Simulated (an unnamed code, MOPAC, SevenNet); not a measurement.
**Ladder of methods for the TO(Γ) frequency of rock-salt KI**

Reference value: 101 cm⁻¹ (measured, temperature not stated, no zero-point or thermal correction, given as a wavenumber; as tabulated in Stupka (2014), arXiv:1601.08107).

### Question
Which of these levels comes closest to the reference?
(A) SevenNet-l3i5 (SevenNet)
(B) r²SCAN (unnamed code)
(C) LDA (unnamed code)
(D) PM7 semi-empirical Hartree-Fock (MOPAC) (MOPAC)

### Answer
B, r²SCAN (unnamed code)

| level (code) | value (cm⁻¹) | cell (Å³/atom) | difference (%) |
|---|---|---|---|
| PM7 semi-empirical Hartree-Fock (MOPAC) (MOPAC) | 115 | 54.30 | +13.9 |
| SevenNet-l3i5 (SevenNet) | 85 | 46.51 | -15.8 |
| LDA (unnamed code) | 115 | 39.61 | +13.9 |
| r²SCAN (unnamed code) | 101 | 44.59 | 0.0 |

The best agreement in this table is that of r²SCAN (0.0 %). SevenNet-l3i5 (-15.8 %) lies farthest from it. Of these only r²SCAN lands within 10 %.

The reference has no zero-point or thermal correction, while the calculations are for a static lattice, so the differences are not the levels' errors alone.  PM7 semi-empirical Hartree-Fock (MOPAC): the method was fitted mainly to molecules. PM7 semi-empirical Hartree-Fock (MOPAC): the run uses a supercell at the zone centre in place of a k mesh. Each level is taken at its own relaxed cell. Cutoffs differ between the levels. The unnamed code's density-functional and Hartree–Fock values are scalar-relativistic unless marked +SOC, with PAW data made under PBE.

Machine-learned potentials (SevenNet-l3i5) are trained on DFT data, which may include these solids.

Differences are worked out from the printed values.
